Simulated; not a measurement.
With PBE in a plane-wave PAW code, BaSnO3 in the cubic perovskite structure (Pm-3m) relaxes to a = 4.176 Å. Ba has 12 nearest neighbours from 2.95 Å (cuboctahedral); Sn has 6 nearest neighbours from 2.09 Å (octahedral). Its formation energy from the elements is -2.15 eV/atom, with no fitted shifts.

The Kohn–Sham gap is 0.48 eV (indirect). The valence maximum lies at R and the conduction minimum at Γ. Electrons at the band edge weigh 0.13 mₑ (isotropic).

The bulk modulus is 1340 kbar.

Measured, for comparison: gap (eV) 2.95 [indirect, from the absorption edge of a single crystal; temperature not stated; as given in Hyung Joon Kim, Useong Kim, Tai Hoon Kim et al., Physical Review B (2012), arXiv:1207.0764] against 0.48 (no spin–orbit coupling); a (Å) 4.116 [temperature not stated; as given in Woong-Jhae Lee, Hyung Joon Kim, Jeonghun Kang et al., Annual Review of Materials Research (2017), arXiv:1707.09778] against 4.176. The calculation is for a static lattice.

The cell was relaxed with PBE under the symmetry of its start. The references are the lowest solids computed at this level, not always the standard phases (solids in place of the gases). Spin–orbit coupling is left out wherever it is not named.

Potentials: the later of the program's two PAW sets.
